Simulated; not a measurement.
With DFT-r²SCAN+D4 with PAW potentials, WSe₂ in the hexagonal phase (P6_3/mmc; W on 2c, Se on 4f) relaxes to a = 3.303 Å, c = 13.226 Å. W has 6 nearest neighbours from 2.53 Å (trigonal prismatic); Se has 3 nearest neighbours from 2.53 Å (trigonal pyramidal). Its formation energy from the elements is -0.62 eV/atom, with no fitted shifts.

The Kohn–Sham gap is 1.17 eV (indirect). The valence maximum lies at Γ and the conduction minimum on the K–Γ line, 46 % of the way from K (6 equivalent valleys). The screened hybrid HSE06 puts the gap at 1.53 eV. Gap from r²SCAN+D4 with spin–orbit coupling: 1.09 eV. The electron mass is 0.47, 0.47, 0.58 mₑ (principal values). The hole mass is 0.80, 0.80, 0.95 mₑ (principal values).

An equation-of-state fit gives a bulk modulus of 347 kbar. The relaxed-ion elastic constants in GPa are C11 = 200, C12 = 41.6, C13 = 9.3, C33 = 43.2, C44 = 14.3. The elastic constants imply a Debye temperature near 238 K. Perturbation theory gives ε∞ = 14.4 (xx = yy), 6.14 (zz). Letting the ions move raises it to ε0 = 14.5 (xx = yy), 6.17 (zz). Born charges are W -0.91, Se +0.45 e. The phonon dispersion is stable (no imaginary branch). Without the LO–TO term the highest mode at Γ lies at 310 cm^-1. Bader charges are W +1.18, Se -0.59 e.

Measured, for comparison: gap (eV) 1.20 [bulk 2H; room temperature; as given in Carlos M. O. Bastos, Rafael Besse, Juarez L. F. Da Silva et al., Physical Review Materials (2019), arXiv:1903.08112] against 1.17 (1.09 with spin–orbit coupling); HSE06 1.53; a (Å) 3.282 [room temperature; 300 K; as given in arXiv:1605.07067] against 3.303; c (Å) 12.960 [room temperature; 300 K; as given in arXiv:1605.07067] against 13.226. The calculation is for a static lattice.

The r²SCAN+D4 relaxation kept the symmetry of its start. No spin polarisation was allowed. The references are the lowest solids computed at this level, not always the standard phases. Scalar-relativistic: spin–orbit coupling is off unless named, which matters more the heavier the elements.

Potentials: the later of the program's two PAW sets.
